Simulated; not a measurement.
Antiferromagnetic bcc Cr, treated with HSE06 (PAW).

Numerical settings: plane-wave cutoff 460 eV, 10×10×10 k mesh, Fermi–Dirac smearing 0.05 eV, spin-polarised with opposed moments, scalar-relativistic PAW data made under PBE.

Equation-of-state points:

```tsv
V (Å³/atom)	E − E_lowest (meV/atom)	P (GPa)
13.553	11.18	5.34
13.910	2.61	2.45
14.310	0.00	-0.29
14.623	2.34	-2.05
14.980	8.83	-3.75
```

What bulk modulus B0 and pressure derivative B′ does a third-order Birch–Murnaghan fit give?

V0 = 14.266 Å³/atom, B0 = 89.2 GPa, B′ = 6.1 (fit to the energies at full precision).

Measured, for comparison: bulk modulus 194 GPa (corrected for temperature and zero-point phonon effects, sources range from 174 to 205; as tabulated in Levämäki et al. (2014), arXiv:1402.3671); equilibrium volume per atom 11.91 Å³/atom (corrected for temperature and zero-point phonon effects; as tabulated in Levämäki et al. (2014), arXiv:1402.3671). Computed less measured: bulk modulus -54 % (-49 % to -56 % over the range), equilibrium volume per atom +19.8 %.

Note: the HSE06 run ends in a high-moment antiferromagnetic state, with about 3.2 μB per atom at the equilibrium volume, far above chromium's measured moment, and its large volume and low bulk modulus belong to that state; the commensurate order stands in for chromium's spin-density wave; the collinear magnetic order is the start's and need not be the measured one.

The computed numbers hold no vibrational or temperature effects.
